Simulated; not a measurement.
According to the unnamed program at the r²SCAN level (PAW), C in the diamond structure (Fd-3m) relaxes to a = 3.560 Å. C has 4 nearest neighbours from 1.54 Å (tetrahedral).

It is gapped at this level: 4.36 eV (indirect). The valence maximum lies at Γ and the conduction minimum on the Γ–X line, 72 % of the way from Γ (6 equivalent valleys). HSE06 on the same cell gives 5.30 eV. The electron mass is 0.27, 0.27, 1.6 mₑ (principal values).

An equation-of-state fit gives a bulk modulus of 4500 kbar. The relaxed-ion elastic constants in GPa are C11 = 1110, C12 = 120, C44 = 587. The elastic constants imply a Debye temperature near 2270 K.

Measured, for comparison: gap (eV) 5.48 [0 K or low temperature; as given in arXiv:1206.3780] against 4.36; HSE06 5.30; a (Å) 3.553 [static lattice; 0 K; as given in Daniel Mejia-Rodriguez, S. B. Trickey, Physical review. B. (2018), arXiv:1807.09216] against 3.560; B₀ (GPa) 455 [static lattice; 0 K; as given in Daniel Mejia-Rodriguez, S. B. Trickey, Physical review. B. (2018), arXiv:1807.09216] against 450. The calculation is for a static lattice.

Symmetry was held in the r²SCAN relaxation.

Potentials: the later of the program's two PAW sets.
